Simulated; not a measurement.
A calculation on rhombohedral A7 Bi returned lattice constant a 4.617 Å, lattice parameter c 12.120 Å.

For reference: lattice constant a 4.533 Å (measured, low temperature, zero-point motion not removed, hexagonal setting; as tabulated in Arnaud et al. (2016), arXiv:1602.08959); lattice parameter c 11.796 Å (measured, low temperature, zero-point motion not removed, hexagonal setting; as tabulated in Arnaud et al. (2016), arXiv:1602.08959).

**Question.** Which level of theory produced these numbers?
A. rVV10
B. PBE-D4
C. B3LYP (VWN-RPA form)
D. PBE

**Answer.** A, rVV10

The others give: B3LYP (VWN-RPA form) 4.540 Å, 13.997 Å; PBE 4.580 Å, 12.195 Å; PBE-D4 4.530 Å, 11.646 Å.

Unless a cell is named, each level is at its own relaxed cell (B3LYP (VWN-RPA form) 41.64, PBE 36.92, PBE-D4 34.49, rVV10 37.29 Å³/atom).

Caveats: the cell comes from a level without a dispersion term, which matters for the spacing of layers, chains or molecules (B3LYP (VWN-RPA form), PBE). The program's density-functional and Hartree–Fock values are scalar-relativistic unless marked +SOC, with PAW data made under PBE.
